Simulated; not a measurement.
AlRu (CsCl type, space group No. 221), the unnamed program at the r²SCAN level (PAW), all energies at zero smearing, with the estimated change up to a 700 eV cutoff added, with one set of potentials and settings (totals compare only within such a set). Cell of 2 atoms (1 Al, 1 Ru): -6432.539 eV.

```tsv
element	reference phase	E (eV/atom)
Al	Fm-3m, 1 atoms in the cell	-540.4083
Ru	P6_3/mmc, 2 atoms in the cell	-5890.7039
```

Formation energy per atom, worked out: (-6432.539 − 1×(-540.4083) − 1×(-5890.7039))/2 = -0.713 eV/atom (-69 kJ per mol of atoms), at 0 K, without zero-point energy or fitted corrections.

Measured, for comparison: ΔH_f (eV/atom) -0.64 [room temperature; 298 K; as given in Amanda Wang, Ryan Kingsbury, Matthew McDermott et al., Scientific Reports (2021), doi:10.1038/s41598-021-94550-5] against -0.71. The calculation is for a static lattice.

Space group Pm-3m (CsCl type). The cell was relaxed with r²SCAN under the symmetry of its start. No spin polarisation was allowed. The references are the lowest solids computed at this level, not always the standard phases.

Potentials: the later of the program's two PAW sets.
